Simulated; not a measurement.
System: wurtzite BeO. Method: HSE06 form with 35 % exact exchange (PAW).

Settings: plane-wave cutoff 460 eV, 12×12×6 k mesh (along the axes of the cell as run), Fermi–Dirac smearing 0.01 eV, scalar-relativistic PAW data made under PBE.

Cell (relaxed with PBEsol):

```yaml
crystal:
  lattice:
    - [2.69280, 0.00000, 0.00000]
    - [-1.34640, 2.33204, 0.00000]
    - [0.00000, 0.00000, 4.37277]
  atoms:
    - { symbol: Be, position: [0.33333, 0.66667, 0.99989] }
    - { symbol: Be, position: [0.66667, 0.33333, 0.49989] }
    - { symbol: O, position: [0.33333, 0.66667, 0.37761] }
    - { symbol: O, position: [0.66667, 0.33333, 0.87761] }
```

### Question
What does this level give for the band gap?

### Answer

- band gap = 10.31 eV (on the SCF k mesh) (direct)

Measured, for comparison: band gap 11.29 eV (zero-point renormalisation of 699 meV (computed, non-adiabatic AHC, without the lattice-expansion part) added back here; inputs from Miglio et al. (2020), arXiv:2011.12765). Computed (rounded) less measured: band gap -0.98 eV.

Note: cell and atoms aren't relaxed at this level (pressure -4.3 GPa).
